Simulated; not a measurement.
With plane-wave PAW PBEsol, Mg₂Si in the fluorite or antifluorite type structure (Fm-3m) relaxes to a = 6.326 Å. Si has 8 nearest neighbours from 2.74 Å (cubic); Mg has 4 nearest neighbours from 2.74 Å (tetrahedral). Against the elements it lies at -0.16 eV/atom, with no fitted shifts.

It is gapped at this level: 0.11 eV (indirect). The valence maximum lies at Γ and the conduction minimum at X (3 equivalent valleys). The screened hybrid HSE06 puts the gap at 0.56 eV. The electron mass is 0.18, 0.18, 0.58 mₑ (principal values).

The bulk modulus is 56.0 GPa. The relaxed-ion elastic constants in GPa are C11 = 119, C12 = 24.6, C44 = 46.3. The elastic constants imply a Debye temperature near 571 K.

Measured, for comparison: gap (eV) 0.77 [indirect, Γ–X; temperature not stated; as given in Byungki Ryu, Sungjin Park, Eun-Ae Choi et al., Journal of the Korean Physical Society (2019), arXiv:1905.06140] against 0.11; HSE06 0.56; B₀ (GPa) 55.0 [temperature not stated; sources disagree; as given in M. Råsander, M. A. Moram, The Journal of Chemical Physics (2015), arXiv:1505.02379] against 56.0; C11 (GPa) 121 [temperature not stated; as given in M. Råsander, M. A. Moram, The Journal of Chemical Physics (2015), arXiv:1505.02379] against 119. The calculation is for a static lattice.

Symmetry was held in the PBEsol relaxation. The references are the lowest solids computed at this level, not always the standard phases.

Potentials: the later of the program's two PAW sets.
